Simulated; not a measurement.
# C₃H₇F: one species, many methods

Aim: compute C₃H₇F with functionals from several rungs and with coupled cluster, and see how far each lands from CCSD(T) at the basis-set limit for the atomisation energy.

Computed with an electronic-structure code, Gaussian basis. Level: functionals in def2-TZVPP, the program's frozen cores in correlated methods.

Levels to be run: LDA (SPW92), PBE-D4, revPBE-D4, BLYP-D4, r2SCAN-D4, B97M-V, PBE0-D4, B3LYP-D4, r2SCANh-D4, r2SCAN0-D4, HSE06-D4, BHLYP-D4, CAM-B3LYP-D4, LC-ωPBE, ωB97X-V, ωB97M-V, B2PLYP, PBE-QIDH; CCSD(T)/def2-SVP; CCSD(T)/def2-TZVPP; MP2/def2-QZVPP; extrapolation to the limit; RPA on PBE.

**Experimental background.**

CRC Handbook of Chemistry and Physics reports, for the gas of C3H7F at 298.15 K: enthalpy of formation -293.5 kJ/mol.

The runs below are set against these values where they give the same quantity.

## (1) The geometry

The geometry comes from an earlier relaxation with PBE0-D4 in a triple-zeta def2 set; it is a stationary point, not always the lowest conformer.

SMILES `CC(C)F`, 11 atoms, charge 0, spin multiplicity 1.

Atoms are counted from 1 here; the program's logs count them from 0.

Bond lengths: C1–C2 1.508 Å, C1–H5 1.091 Å, C1–H6 1.092 Å, C1–H7 1.093 Å, C2–C3 1.508 Å, C2–F4 1.396 Å, C2–H8 1.096 Å, C3–H9 1.093 Å, C3–H10 1.091 Å, C3–H11 1.092 Å. Angles: C2–C1–H5 110.6°, C2–C1–H6 110.3°, C2–C1–H7 110.4°, H5–C1–H6 108.4°, H5–C1–H7 108.6°, H6–C1–H7 108.5°, C1–C2–C3 113.9°, C1–C2–F4 108.3°, C1–C2–H8 110.1°, C3–C2–F4 108.3°, C3–C2–H8 110.1°, F4–C2–H8 105.9°, C2–C3–H9 110.4°, C2–C3–H10 110.6°, C2–C3–H11 110.3°, H9–C3–H10 108.6°, H9–C3–H11 108.5°, H10–C3–H11 108.4°.

Coordinates:

```mol
C3H7F
  3D, bonds by distance, orders not assigned

 11 10  0  0  0  0  0  0  0  0999 V2000
   -0.2345    1.0451   -0.7030 C   0  0
   -0.4796   -0.3066   -0.0813 C   0  0
    0.6264   -0.7662    0.8347 C   0  0
   -0.6141   -1.2424   -1.1084 F   0  0
   -1.0419    1.3034   -1.3900 H   0  0
   -0.1806    1.8141    0.0710 H   0  0
    0.7077    1.0439   -1.2560 H   0  0
   -1.4366   -0.3072    0.4537 H   0  0
    1.5785   -0.7887    0.2994 H   0  0
    0.4173   -1.7667    1.2166 H   0  0
    0.7228   -0.0856    1.6838 H   0  0
  1  2  8  0
  2  3  8  0
  2  4  8  0
  1  5  8  0
  1  6  8  0
  1  7  8  0
  2  8  8  0
  3  9  8  0
  3 10  8  0
  3 11  8  0
M  END
```

## (2) LDA

This LDA is Slater exchange with PW92 correlation.

File in.yaml:

```yaml
crystal:
  periodic: [false, false, false]
  atoms:
    - {symbol: C, position_ang: [-0.234536, 1.045070, -0.702969]}
    - {symbol: C, position_ang: [-0.479631, -0.306611, -0.081322]}
    - {symbol: C, position_ang: [0.626412, -0.766190, 0.834659]}
    - {symbol: F, position_ang: [-0.614095, -1.242424, -1.108364]}
    - {symbol: H, position_ang: [-1.041897, 1.303403, -1.390020]}
    - {symbol: H, position_ang: [-0.180577, 1.814115, 0.071030]}
    - {symbol: H, position_ang: [0.707657, 1.043916, -1.256036]}
    - {symbol: H, position_ang: [-1.436585, -0.307229, 0.453745]}
    - {symbol: H, position_ang: [1.578547, -0.788734, 0.299362]}
    - {symbol: H, position_ang: [0.417324, -1.766677, 1.216649]}
    - {symbol: H, position_ang: [0.722783, -0.085639, 1.683765]}
basis:
  gaussian: {orbitals: def2-TZVPP}
hamiltonian: {xc: lda}
output: {orbitals: {seedname: orbitals}}
```

Log (excerpt; [...] marks lines left out):

```text
Functional definition: SPW92
  name "SPW92"
  cite "Dirac, Proc. Camb. Phil. Soc. 26, 376 (1930) doi:10.1017/S0305004100016108"
  cite "Slater, Phys. Rev. 81, 385 (1951) doi:10.1103/PhysRev.81.385"
  cite "Perdew & Wang, Phys. Rev. B 45, 13244 (1992) doi:10.1103/PhysRevB.45.13244"
[...]
1109 factors; their error is unknown
[...]
mean field -5896.66415313 eV, -216.6984107249 hartree, gradient 5.2e-5 eV, S^2 0.000000; 0 other end points of the search recorded, 0 dependent functions left out
reference -5896.66418940 eV, -216.6984120579 hartree; 17, 17 occupied and 205, 205 virtual orbitals, 1109 factors
Total energy: -5896.66418940 eV, -216.6984120579 hartree
```

Run time: 1.2 s. Hardware: 2 threads, shared host.

With the free atoms at this level, -5846.362 eV in sum, the atomisation energy is 1160.0 kcal/mol. HOMO -7.61 eV, LUMO 0.34 eV.

## (3) PBE-D4 (GGA)

Changes to in.yaml since step 2:

```diff
@@ -16,3 +16,3 @@
   gaussian: {orbitals: def2-TZVPP}
-hamiltonian: {xc: lda}
-output: {orbitals: {seedname: orbitals}}
+hamiltonian: {xc: pbe, dispersion: d4}
+output: {forces: true, orbitals: {seedname: orbitals}}
```

Log (excerpt; [...] marks lines left out):

```text
Functional definition: PBE
  name "PBE"
  cite "Perdew, Burke & Ernzerhof, Phys. Rev. Lett. 77, 3865 (1996) doi:10.1103/PhysRevLett.77.3865"
  parent pbe
[...]
1109 factors; their error is unknown
[...]
mean field -5937.61082117 eV, -218.2031730210 hartree, gradient 1.7e-5 eV, S^2 0.000000; 0 other end points of the search recorded, 0 dependent functions left out
[...]
Atom 7 at    -1.436585    -0.307229     0.453745 Å, force    -0.221566     0.012867     0.139264 eV/Å
Atom 8 at     1.578547    -0.788734     0.299362 Å, force     0.194669    -0.001673    -0.101442 eV/Å
Atom 9 at     0.417324    -1.766677     1.216649 Å, force    -0.032464    -0.196829     0.086560 eV/Å
Atom 10 at     0.722783    -0.085639     1.683765 Å, force     0.033217     0.124458     0.177518 eV/Å
Dipole moment:     0.058426     0.251993     0.264114 e Å
```

It took 2.5 s on 2 threads, shared host; peak memory 0.25 GiB.

With the free atoms at this level, -5892.744 eV in sum, the atomisation energy is 1038.2 kcal/mol. HOMO -7.51 eV, LUMO 0.48 eV.

## (4) revPBE-D4 (GGA)

Changes to in.yaml since step 3:

```diff
@@ -16,3 +16,3 @@
   gaussian: {orbitals: def2-TZVPP}
-hamiltonian: {xc: pbe, dispersion: d4}
-output: {forces: true, orbitals: {seedname: orbitals}}
+hamiltonian: {xc: {name: revPBE}, dispersion: d4}
+output: {orbitals: {seedname: orbitals}}
```

Log (excerpt; [...] marks lines left out):

```text
Functional definition: revPBE
  name "revPBE"
  cite "Zhang & Yang, Phys. Rev. Lett. 80, 890 (1998) doi:10.1103/PhysRevLett.80.890"
  cite "Perdew, Burke & Ernzerhof, Phys. Rev. Lett. 77, 3865 (1996) doi:10.1103/PhysRevLett.77.3865"
[...]
1109 factors; their error is unknown
[...]
mean field -5942.88069253 eV, -218.3968372214 hartree, gradient 4.7e-5 eV, S^2 0.000000; 0 other end points of the search recorded, 0 dependent functions left out
reference -5942.88074243 eV, -218.3968390552 hartree; 17, 17 occupied and 205, 205 virtual orbitals, 1109 factors
Total energy: -5943.45177836 eV, -218.4178242382 hartree
```

Run time: 2 s. Hardware: 2 threads, shared host.

With the free atoms at this level, -5899.442 eV in sum, the atomisation energy is 1014.9 kcal/mol. HOMO -7.46 eV, LUMO 0.55 eV.

## (5) BLYP-D4 (GGA)

Changes to in.yaml since step 4:

```diff
@@ -16,3 +16,3 @@
   gaussian: {orbitals: def2-TZVPP}
-hamiltonian: {xc: {name: revPBE}, dispersion: d4}
+hamiltonian: {xc: {name: BLYP}, dispersion: d4}
 output: {orbitals: {seedname: orbitals}}
```

Log (excerpt; [...] marks lines left out):

```text
Functional definition: BLYP
  name "BLYP"
  cite "Becke, Phys. Rev. A 38, 3098 (1988) doi:10.1103/PhysRevA.38.3098"
  cite "Lee, Yang & Parr, Phys. Rev. B 37, 785 (1988) doi:10.1103/PhysRevB.37.785"
[...]
1109 factors; their error is unknown
[...]
mean field -5942.68203546 eV, -218.3895367085 hartree, gradient 5.6e-5 eV, S^2 0.000000; 0 other end points of the search recorded, 0 dependent functions left out
reference -5942.68238691 eV, -218.3895496240 hartree; 17, 17 occupied and 205, 205 virtual orbitals, 1109 factors
Total energy: -5943.03100287 eV, -218.4023610244 hartree
```

Run time: 2 s. Hardware: 2 threads, shared host; peak memory 0.25 GiB.

With the free atoms at this level, -5898.977 eV in sum, the atomisation energy is 1015.9 kcal/mol. HOMO -7.48 eV, LUMO 0.44 eV.

## (6) r2SCAN-D4 (meta-GGA)

Changes to in.yaml since step 5:

```diff
@@ -16,3 +16,3 @@
   gaussian: {orbitals: def2-TZVPP}
-hamiltonian: {xc: {name: BLYP}, dispersion: d4}
-output: {orbitals: {seedname: orbitals}}
+hamiltonian: {xc: r2scan, dispersion: d4}
+output: {forces: true, orbitals: {seedname: orbitals}}
```

Log (excerpt; [...] marks lines left out):

```text
Functional definition: r2SCAN
  name "r2SCAN"
  cite "Furness, Kaplan, Ning, Perdew & Sun, J. Phys. Chem. Lett. 11, 8208 (2020) doi:10.1021/acs.jpclett.0c02405"
  cite "Furness, Kaplan, Ning, Perdew & Sun, J. Phys. Chem. Lett. 11, 9248 (2020) doi:10.1021/acs.jpclett.0c03077"
  parent r2scan
[...]
1109 factors; their error is unknown
[...]
Atom 7 at    -1.436585    -0.307229     0.453745 Å, force    -0.017903    -0.005251     0.003892 eV/Å
Atom 8 at     1.578547    -0.788734     0.299362 Å, force    -0.016266     0.003934     0.000815 eV/Å
Atom 9 at     0.417324    -1.766677     1.216649 Å, force     0.003955     0.017142    -0.006775 eV/Å
Atom 10 at     0.722783    -0.085639     1.683765 Å, force    -0.000005    -0.010954    -0.014980 eV/Å
Dipole moment:     0.061917     0.263167     0.275322 e Å
```

It took 4.1 s on 2 threads, shared host; peak memory 0.27 GiB.

Atomisation energy: 1021.5 kcal/mol (free atoms -5897.412 eV, run apart). HOMO -7.88 eV, LUMO 1.33 eV.

## (7) B97M-V (meta-GGA)

Changes to in.yaml since step 6:

```diff
@@ -16,3 +16,3 @@
   gaussian: {orbitals: def2-TZVPP}
-hamiltonian: {xc: r2scan, dispersion: d4}
-output: {forces: true, orbitals: {seedname: orbitals}}
+hamiltonian: {xc: {name: B97M-V}}
+output: {orbitals: {seedname: orbitals}}
```

Log (excerpt; [...] marks lines left out):

```text
Functional definition: B97M-V
  name "B97M-V"
  cite "Mardirossian & Head-Gordon, J. Chem. Phys. 142, 074111 (2015) doi:10.1063/1.4907719"
  cite "Becke, J. Chem. Phys. 107, 8554 (1997) doi:10.1063/1.475007"
  cite "Vydrov & Van Voorhis, J. Chem. Phys. 133, 244103 (2010) doi:10.1063/1.3521275"
  # Of w^i u^j: cxij and so on, Table III.
[...]
  gx(w, u) = cx00 + cx01*u + cx02*u^2 + (cx10 + cx11*u)*w
[...]
  gos(w, u) = cos00 + cos01*u + cos03*u^3 + cos10*w + cos32*w^3*u^2
[...]
      + integral(e_c_pw_mod_opposite_spin*gos(b97_w_opposite, b97_u_opposite)) + vv10(b, c)
1109 factors; their error is unknown
[...]
mean field -5943.97201720 eV, -218.4369426630 hartree, gradient 4.4e-5 eV, S^2 0.000000; 0 other end points of the search recorded, 0 dependent functions left out
reference -5943.97207120 eV, -218.4369446478 hartree; 17, 17 occupied and 205, 205 virtual orbitals, 1109 factors
Total energy: -5943.97207120 eV, -218.4369446478 hartree
```

Wall time 8 s (2 threads, shared host); peak memory 0.31 GiB.

With the free atoms at this level, -5899.716 eV in sum, the atomisation energy is 1020.6 kcal/mol. HOMO -8.05 eV, LUMO 0.64 eV.

## (8) PBE0-D4 (hybrid)

Changes to in.yaml since step 7:

```diff
@@ -16,3 +16,3 @@
   gaussian: {orbitals: def2-TZVPP}
-hamiltonian: {xc: {name: B97M-V}}
+hamiltonian: {xc: pbe0, dispersion: d4}
 output: {orbitals: {seedname: orbitals}}
```

Log (excerpt; [...] marks lines left out):

```text
Functional definition: PBE0
  name "PBE0"
  cite "Adamo & Barone, J. Chem. Phys. 110, 6158 (1999) doi:10.1063/1.478522"
  cite "Perdew, Burke & Ernzerhof, Phys. Rev. Lett. 77, 3865 (1996) doi:10.1103/PhysRevLett.77.3865"
  parent pbe
[...]
1109 factors; their error is unknown
[...]
mean field -5938.24613957 eV, -218.2265205416 hartree, gradient 6.8e-5 eV, S^2 0.000000; 0 other end points of the search recorded, 0 dependent functions left out
reference -5938.24616838 eV, -218.2265216002 hartree; 17, 17 occupied and 205, 205 virtual orbitals, 1109 factors
Total energy: -5938.37181783 eV, -218.2311391324 hartree
```

Run time: 2.5 s. Hardware: 2 threads, shared host; peak memory 0.41 GiB.

With the free atoms at this level, -5893.974 eV in sum, the atomisation energy is 1023.8 kcal/mol. HOMO -9.17 eV, LUMO 1.27 eV.

## (9) B3LYP-D4 (hybrid)

B3LYP here takes the VWN-RPA correlation.

Changes to in.yaml since step 8:

```diff
@@ -16,3 +16,3 @@
   gaussian: {orbitals: def2-TZVPP}
-hamiltonian: {xc: pbe0, dispersion: d4}
-output: {orbitals: {seedname: orbitals}}
+hamiltonian: {xc: {name: B3LYP}, dispersion: d4}
+output: {forces: true, orbitals: {seedname: orbitals}}
```

Log (excerpt; [...] marks lines left out):

```text
Functional definition: B3LYP
  name "B3LYP"
  cite "Stephens, Devlin, Chabalowski & Frisch, J. Phys. Chem. 98, 11623 (1994) doi:10.1021/j100096a001"
  cite "Becke, Phys. Rev. A 38, 3098 (1988) doi:10.1103/PhysRevA.38.3098"
  cite "Lee, Yang & Parr, Phys. Rev. B 37, 785 (1988) doi:10.1103/PhysRevB.37.785"
  cite "Vosko, Wilk & Nusair, Can. J. Phys. 58, 1200 (1980) doi:10.1139/p80-159"
[...]
1109 factors; their error is unknown
[...]
Atom 7 at    -1.436585    -0.307229     0.453745 Å, force     0.054897    -0.003422    -0.034713 eV/Å
Atom 8 at     1.578547    -0.788734     0.299362 Å, force    -0.037305    -0.003800     0.033791 eV/Å
Atom 9 at     0.417324    -1.766677     1.216649 Å, force     0.021157     0.046591    -0.010439 eV/Å
Atom 10 at     0.722783    -0.085639     1.683765 Å, force     0.004219    -0.037097    -0.032088 eV/Å
Dipole moment:     0.060965     0.268868     0.282570 e Å
```

It took 3.8 s on 2 threads, shared host; peak memory 0.49 GiB.

With the free atoms at this level, -5901.161 eV in sum, the atomisation energy is 1020.0 kcal/mol. HOMO -8.97 eV, LUMO 0.91 eV.

## (10) r2SCANh-D4 (hybrid)

Changes to in.yaml since step 9:

```diff
@@ -16,3 +16,3 @@
   gaussian: {orbitals: def2-TZVPP}
-hamiltonian: {xc: {name: B3LYP}, dispersion: d4}
-output: {forces: true, orbitals: {seedname: orbitals}}
+hamiltonian: {xc: {name: r2SCANh}, dispersion: d4}
+output: {orbitals: {seedname: orbitals}}
```

Log (excerpt; [...] marks lines left out):

```text
Functional definition: r2SCANh
  name "r2SCANh"
  cite "Bursch, Neugebauer, Ehlert & Grimme, J. Chem. Phys. 156, 134105 (2022) doi:10.1063/5.0086040"
  cite "Furness, Kaplan, Ning, Perdew & Sun, J. Phys. Chem. Lett. 11, 8208 (2020) doi:10.1021/acs.jpclett.0c02405"
  cite "Furness, Kaplan, Ning, Perdew & Sun, J. Phys. Chem. Lett. 11, 9248 (2020) doi:10.1021/acs.jpclett.0c03077"
  parent r2scan
[...]
1109 factors; their error is unknown
[...]
mean field -5941.42483502 eV, -218.3433354447 hartree, gradient 5.0e-6 eV, S^2 0.000000; 0 other end points of the search recorded, 0 dependent functions left out
reference -5941.42484509 eV, -218.3433358145 hartree; 17, 17 occupied and 205, 205 virtual orbitals, 1109 factors
Total energy: -5941.46404164 eV, -218.3447762612 hartree
```

Wall time 3.9 s (2 threads, shared host); peak memory 0.43 GiB.

Atomisation energy: 1016.9 kcal/mol (free atoms -5897.368 eV, run apart). HOMO -8.49 eV, LUMO 1.55 eV.

## (11) r2SCAN0-D4 (hybrid)

Changes to in.yaml since step 10:

```diff
@@ -16,3 +16,3 @@
   gaussian: {orbitals: def2-TZVPP}
-hamiltonian: {xc: {name: r2SCANh}, dispersion: d4}
+hamiltonian: {xc: {name: r2SCAN0}, dispersion: d4}
 output: {orbitals: {seedname: orbitals}}
```

Log (excerpt; [...] marks lines left out):

```text
Functional definition: r2SCAN0
  name "r2SCAN0"
  cite "Bursch, Neugebauer, Ehlert & Grimme, J. Chem. Phys. 156, 134105 (2022) doi:10.1063/5.0086040"
  cite "Furness, Kaplan, Ning, Perdew & Sun, J. Phys. Chem. Lett. 11, 8208 (2020) doi:10.1021/acs.jpclett.0c02405"
  cite "Furness, Kaplan, Ning, Perdew & Sun, J. Phys. Chem. Lett. 11, 9248 (2020) doi:10.1021/acs.jpclett.0c03077"
  parent r2scan
[...]
1109 factors; their error is unknown
[...]
mean field -5941.07708225 eV, -218.3305557662 hartree, gradient 1.8e-5 eV, S^2 0.000000; 0 other end points of the search recorded, 0 dependent functions left out
reference -5941.07709095 eV, -218.3305560859 hartree; 17, 17 occupied and 205, 205 virtual orbitals, 1109 factors
Total energy: -5941.12000239 eV, -218.3321330520 hartree
```

Run time: 3.8 s. Hardware: 2 threads, shared host; peak memory 0.43 GiB.

Atomisation energy: 1010.2 kcal/mol (free atoms -5897.312 eV, run apart). HOMO -9.41 eV, LUMO 1.85 eV.

## (12) HSE06-D4 (hybrid)

HSE06 is the plane-wave form, built on full-range PBE exchange.

Changes to in.yaml since step 11:

```diff
@@ -16,3 +16,3 @@
   gaussian: {orbitals: def2-TZVPP}
-hamiltonian: {xc: {name: r2SCAN0}, dispersion: d4}
+hamiltonian: {xc: hse06, dispersion: d4}
 output: {orbitals: {seedname: orbitals}}
```

Log (excerpt; [...] marks lines left out):

```text
Functional definition: HSE06
  name "HSE06"
  cite "Heyd, Scuseria & Ernzerhof, J. Chem. Phys. 118, 8207 (2003) doi:10.1063/1.1564060"
  cite "Krukau, Vydrov, Izmaylov & Scuseria, J. Chem. Phys. 125, 224106 (2006) doi:10.1063/1.2404663"
  cite "Heyd & Scuseria, J. Chem. Phys. 120, 7274 (2004) doi:10.1063/1.1668634"
  cite "Ernzerhof & Perdew, J. Chem. Phys. 109, 3313 (1998) doi:10.1063/1.476928"
[...]
1109 factors; their error is unknown
102 factors; integrals over basis functions are off by at most 4.1e-7 eV
[...]
mean field -5937.92701982 eV, -218.2147931070 hartree, gradient 7.0e-5 eV, S^2 0.000000; 0 other end points of the search recorded, 0 dependent functions left out
reference -5937.92705824 eV, -218.2147945186 hartree; 17, 17 occupied and 205, 205 virtual orbitals, 1109 factors
Total energy: -5938.04187517 eV, -218.2190139630 hartree
```

It took 2.7 s on 2 threads, shared host; peak memory 0.44 GiB.

With the free atoms at this level, -5893.615 eV in sum, the atomisation energy is 1024.5 kcal/mol. HOMO -8.76 eV, LUMO 0.90 eV.

## (13) BHLYP-D4 (hybrid)

Changes to in.yaml since step 12:

```diff
@@ -16,3 +16,3 @@
   gaussian: {orbitals: def2-TZVPP}
-hamiltonian: {xc: hse06, dispersion: d4}
+hamiltonian: {xc: {name: BHLYP}, dispersion: d4}
 output: {orbitals: {seedname: orbitals}}
```

Log (excerpt; [...] marks lines left out):

```text
Functional definition: BHLYP
  name "BHLYP"
  cite "Becke, J. Chem. Phys. 98, 1372 (1993) doi:10.1063/1.464304"
  cite "Becke, Phys. Rev. A 38, 3098 (1988) doi:10.1103/PhysRevA.38.3098"
  cite "Lee, Yang & Parr, Phys. Rev. B 37, 785 (1988) doi:10.1103/PhysRevB.37.785"
[...]
1251 factors; their error is unknown
[...]
mean field -5941.80492455 eV, -218.3573034771 hartree, gradient 1.4e-5 eV, S^2 0.000000; 0 other end points of the search recorded, 0 dependent functions left out
reference -5941.80509584 eV, -218.3573097720 hartree; 17, 17 occupied and 205, 205 virtual orbitals, 1251 factors
Total energy: -5941.96395519 eV, -218.3631477453 hartree
```

Wall time 2.5 s (2 threads, shared host); peak memory 0.43 GiB.

With the free atoms at this level, -5898.822 eV in sum, the atomisation energy is 994.9 kcal/mol. HOMO -10.76 eV, LUMO 1.83 eV.

## (14) CAM-B3LYP-D4 (range-separated)

Changes to in.yaml since step 13:

```diff
@@ -16,3 +16,3 @@
   gaussian: {orbitals: def2-TZVPP}
-hamiltonian: {xc: {name: BHLYP}, dispersion: d4}
+hamiltonian: {xc: {name: CAM-B3LYP}, dispersion: d4}
 output: {orbitals: {seedname: orbitals}}
```

Log (excerpt; [...] marks lines left out):

```text
Functional definition: CAM-B3LYP
  name "CAM-B3LYP"
  cite "Yanai, Tew & Handy, Chem. Phys. Lett. 393, 51 (2004) doi:10.1016/j.cplett.2004.06.011"
  cite "Iikura, Tsuneda, Yanai & Hirao, J. Chem. Phys. 115, 3540 (2001) doi:10.1063/1.1383587"
  cite "Becke, Phys. Rev. A 38, 3098 (1988) doi:10.1103/PhysRevA.38.3098"
  cite "Lee, Yang & Parr, Phys. Rev. B 37, 785 (1988) doi:10.1103/PhysRevB.37.785"
[...]
  # Exact exchange under (alpha + beta erf(omega r))/r, Becke's under what is left of 1/r.
[...]
1109 factors; their error is unknown
291 factors; integrals over basis functions are off by at most 9.6e-6 eV
[...]
mean field -5942.41290964 eV, -218.3796465171 hartree, gradient 6.0e-5 eV, S^2 0.000000; 0 other end points of the search recorded, 0 dependent functions left out
reference -5942.41303497 eV, -218.3796511229 hartree; 17, 17 occupied and 205, 205 virtual orbitals, 1109 factors
Total energy: -5942.53649469 eV, -218.3841881840 hartree
```

It took 2.7 s on 2 threads, shared host; peak memory 0.47 GiB.

With the free atoms at this level, -5898.057 eV in sum, the atomisation energy is 1025.7 kcal/mol. HOMO -10.68 eV, LUMO 2.00 eV.

## (15) LC-ωPBE-D4 (range-separated)

The program lends it the D4 damping of PBE0, so the term is taken off below.

Changes to in.yaml since step 14:

```diff
@@ -16,3 +16,3 @@
   gaussian: {orbitals: def2-TZVPP}
-hamiltonian: {xc: {name: CAM-B3LYP}, dispersion: d4}
+hamiltonian: {xc: {name: LC-wPBE}, dispersion: d4}
 output: {orbitals: {seedname: orbitals}}
```

Log (excerpt; [...] marks lines left out):

```text
WARN the engine holds no damping parameters fitted to this dispersion correction and functional, so the run takes those fitted to pbe0 (hamiltonian.dispersion, under Limitations)
Functional definition: LC-wPBE
  name "LC-wPBE"
  cite "Vydrov & Scuseria, J. Chem. Phys. 125, 234109 (2006) doi:10.1063/1.2409292"
  cite "Heyd & Scuseria, J. Chem. Phys. 120, 7274 (2004) doi:10.1063/1.1668634"
  cite "Ernzerhof & Perdew, J. Chem. Phys. 109, 3313 (1998) doi:10.1063/1.476928"
  cite "Perdew, Burke & Ernzerhof, Phys. Rev. Lett. 77, 3865 (1996) doi:10.1103/PhysRevLett.77.3865"
  parent pbe
[...]
1109 factors; their error is unknown
359 factors; integrals over basis functions are off by at most 1.7e-5 eV
[...]
mean field -5941.56754959 eV, -218.3485801083 hartree, gradient 2.5e-5 eV, S^2 0.000000; 0 other end points of the search recorded, 0 dependent functions left out
reference -5941.56754960 eV, -218.3485801085 hartree; 17, 17 occupied and 205, 205 virtual orbitals, 1109 factors
Total energy: -5941.69319905 eV, -218.3531976408 hartree
```

Run time: 2.4 s. Hardware: 2 threads, shared host; peak memory 0.34 GiB.

Atomisation energy: 1019.7 kcal/mol (free atoms -5897.349 eV, run apart). HOMO -11.98 eV, LUMO 3.32 eV.

## (16) ωB97X-V (range-separated)

Changes to in.yaml since step 15:

```diff
@@ -16,3 +16,3 @@
   gaussian: {orbitals: def2-TZVPP}
-hamiltonian: {xc: {name: LC-wPBE}, dispersion: d4}
+hamiltonian: {xc: {name: wB97X-V}}
 output: {orbitals: {seedname: orbitals}}
```

Log (excerpt; [...] marks lines left out):

```text
Functional definition: wB97X-V
  name "wB97X-V"
  cite "Mardirossian & Head-Gordon, Phys. Chem. Chem. Phys. 16, 9904 (2014) doi:10.1039/C3CP54374A"
  cite "Becke, J. Chem. Phys. 107, 8554 (1997) doi:10.1063/1.475007"
  cite "Vydrov & Van Voorhis, J. Chem. Phys. 133, 244103 (2010) doi:10.1063/1.3521275"
[...]
      + integral(e_c_pw_opposite_spin*poly(b97_u_opposite, cos0, cos1)) + vv10(b, c)
1109 factors; their error is unknown
291 factors; integrals over basis functions are off by at most 9.9e-6 eV
[...]
mean field -5943.07371271 eV, -218.4039305819 hartree, gradient 1.8e-5 eV, S^2 0.000000; 0 other end points of the search recorded, 0 dependent functions left out
reference -5943.07371090 eV, -218.4039305154 hartree; 17, 17 occupied and 205, 205 virtual orbitals, 1109 factors
Total energy: -5943.07371090 eV, -218.4039305154 hartree
```

Wall time 7 s (2 threads, shared host); peak memory 0.52 GiB.

Atomisation energy: 1020.7 kcal/mol (free atoms -5898.813 eV, run apart). HOMO -11.67 eV, LUMO 3.12 eV.

[end of part 1 of 2]
